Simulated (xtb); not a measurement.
xtb input (GFN2-xTB):

```bash
xtb mol.xyz --gfn 2 --sp --chrg -1 --uhf 0
```
mol.xyz:
```
3

C     -0.00000000    -0.00000000    -0.47198407
C      0.00000000     0.00000000     0.72801579
H     -0.00000000    -0.00000000    -1.53619029
```

Output:

```
           -------------------------------------------------
          |                Calculation Setup                |
           -------------------------------------------------

           -------------------------------------------------
          |                 G F N 2 - x T B                 |
           -------------------------------------------------

        Reference                      10.1021/acs.jctc.8b01176
      * Hamiltonian:
        H0-scaling (s, p, d)           1.850000    2.230000    2.230000
        zeta-weighting                 0.500000
      * Dispersion:
        s8                             2.700000
        a1                             0.520000
        a2                             5.000000
        s9                             5.000000
      * Repulsion:
        kExp                           1.500000    1.000000
        rExp                           1.000000
      * Coulomb:
        alpha                          2.000000
        third order                    shell-resolved
        anisotropic                    true
        a3                             3.000000
        a5                             4.000000
        cn-shift                       1.200000
        cn-exp                         4.000000
        max-rad                        5.000000

          ...................................................
          :                      SETUP                      :
          :.................................................:
          :  # basis functions                   9          :
          :  # atomic orbitals                   9          :
          :  # shells                            5          :
          :  # electrons                        10          :
          :  max. iterations                   250          :
          :  Hamiltonian                  GFN2-xTB          :
          :  restarted?                      false          :
          :  GBSA solvation                  false          :
          :  PC potential                    false          :
          :  electronic temp.          300.0000000     K    :
          :  accuracy                    1.0000000          :
          :  -> integral cutoff          0.2500000E+02      :
          :  -> integral neglect         0.1000000E-07      :
          :  -> SCF convergence          0.1000000E-05 Eh   :
          :  -> wf. convergence          0.1000000E-03 e    :
          :  Broyden damping             0.4000000          :
          :  net charge                         -1          :
          :  unpaired electrons                  0          :
          ...................................................

 iter      E             dE          RMSdq      gap      omega  full diag
   1     -4.9056171 -0.490562E+01  0.114E+01    6.32       0.0  T
   2     -4.9021486  0.346849E-02  0.731E+00    6.07       1.0  T
   3     -4.8405766  0.615720E-01  0.555E+00    6.88       1.0  T
   4     -4.9200664 -0.794898E-01  0.354E-01    6.53       1.0  T
   5     -4.9200547  0.117200E-04  0.243E-01    6.55       1.0  T
   6     -4.9200966 -0.418841E-04  0.825E-02    6.57       1.0  T
   7     -4.9200991 -0.258129E-05  0.178E-02    6.58       3.2  T
   8     -4.9201001 -0.994636E-06  0.768E-03    6.58       7.5  T
   9     -4.9201002 -0.270185E-07  0.442E-03    6.58      13.1  T
  10     -4.9201002 -0.531402E-07  0.200E-04    6.58     289.3  T
  11     -4.9201002 -0.121965E-09  0.669E-05    6.58     862.9  T

   *** convergence criteria satisfied after 11 iterations ***

         #    Occupation            Energy/Eh            Energy/eV
      -------------------------------------------------------------
         1        2.0000           -0.2538904              -6.9087
         2        2.0000           -0.1989430              -5.4135
         3        2.0000           -0.0406105              -1.1051
         4        2.0000           -0.0406105              -1.1051
         5        2.0000           -0.0221999              -0.6041 (HOMO)
         6                          0.2197087               5.9786 (LUMO)
         7                          0.2197087               5.9786
         8                          0.4873791              13.2623
         9                          1.5668386              42.6358
      -------------------------------------------------------------
                  HL-Gap            0.2419086 Eh            6.5827 eV
             Fermi-level            0.0987544 Eh            2.6872 eV

 SCC (total)                   0 d,  0 h,  0 min,  0.005 sec
 SCC setup                      ...        0 min,  0.000 sec (  2.301%)
 Dispersion                     ...        0 min,  0.000 sec (  1.823%)
 classical contributions        ...        0 min,  0.000 sec (  0.384%)
 integral evaluation            ...        0 min,  0.003 sec ( 55.025%)
 iterations                     ...        0 min,  0.001 sec ( 28.940%)
 molecular gradient             ...        0 min,  0.000 sec (  6.770%)
 printout                       ...        0 min,  0.000 sec (  4.435%)

         :::::::::::::::::::::::::::::::::::::::::::::::::::::
         ::                     SUMMARY                     ::
         :::::::::::::::::::::::::::::::::::::::::::::::::::::
         :: total energy              -4.788341853017 Eh    ::
         :: gradient norm              0.068319053977 Eh/a0 ::
         :: HOMO-LUMO gap              6.582668521852 eV    ::
         ::.................................................::
         :: SCC energy                -4.920100212682 Eh    ::
         :: -> isotropic ES            0.177687234222 Eh    ::
         :: -> anisotropic ES          0.008419201831 Eh    ::
         :: -> anisotropic XC          0.005886122273 Eh    ::
         :: -> dispersion             -0.001127959385 Eh    ::
         :: repulsion energy           0.131758359665 Eh    ::
         :: add. restraining           0.000000000000 Eh    ::
         :: total charge              -1.000000000000 e     ::
         :::::::::::::::::::::::::::::::::::::::::::::::::::::

           -------------------------------------------------
          |                Property Printout                |
           -------------------------------------------------

    * Orbital Energies and Occupations

         #    Occupation            Energy/Eh            Energy/eV
      -------------------------------------------------------------
         1        2.0000           -0.2538904              -6.9087
         2        2.0000           -0.1989430              -5.4135
         3        2.0000           -0.0406105              -1.1051
         4        2.0000           -0.0406105              -1.1051
         5        2.0000           -0.0221999              -0.6041 (HOMO)
         6                          0.2197087               5.9786 (LUMO)
         7                          0.2197087               5.9786
         8                          0.4873791              13.2623
         9                          1.5668386              42.6358
      -------------------------------------------------------------
                  HL-Gap            0.2419086 Eh            6.5827 eV
             Fermi-level            0.0987544 Eh            2.6872 eV

     #   Z          covCN         q      C6AA      α(0)
     1   6 C        1.908    -0.239    38.238     9.987
     2   6 C        0.981    -0.540    58.018    12.793
     3   1 H        0.927    -0.221    12.510     5.531

 Mol. C6AA /au·bohr⁶  :        300.477070
 Mol. C8AA /au·bohr⁸  :       7482.490756
 Mol. α(0) /au        :         28.310757

Wiberg/Mayer (AO) data.
largest (>0.10) Wiberg bond orders for each atom

 ---------------------------------------------------------------------------
Note: The following floating-point exceptions are signalling: IEEE_DENORMAL
normal termination of xtb
     #   Z sym  total        # sym  WBO       # sym  WBO       # sym  WBO
 ---------------------------------------------------------------------------
     1   6 C    3.874 --     2 C    2.967     3 H    0.907
     2   6 C    3.012 --     1 C    2.967
     3   1 H    0.951 --     1 C    0.907
 ---------------------------------------------------------------------------

Topologies differ in total number of bonds
Writing topology from bond orders to xtbtopo.mol

molecular dipole:
                 x           y           z       tot (Debye)
 q only:        0.000       0.000       0.111
   full:       -0.000       0.000      -0.625       1.590
molecular quadrupole (traceless):
                xx          xy          yy          xz          yz          zz
 q only:        1.536       0.000       1.536       0.000       0.000      -3.072
  q+dip:        0.646       0.000       0.646      -0.000       0.000      -1.291
   full:        1.563      -0.000       1.563      -0.000      -0.000      -3.125

           -------------------------------------------------
          | TOTAL ENERGY               -4.788341853017 Eh   |
          | GRADIENT NORM               0.068319053977 Eh/α |
          | HOMO-LUMO GAP               6.582668521852 eV   |
           -------------------------------------------------

------------------------------------------------------------------------
------------------------------------------------------------------------
 total:
 SCF:
```

This state (charge -1, singlet) is run at the relaxed geometry of the species with charge 0 and multiplicity 2.
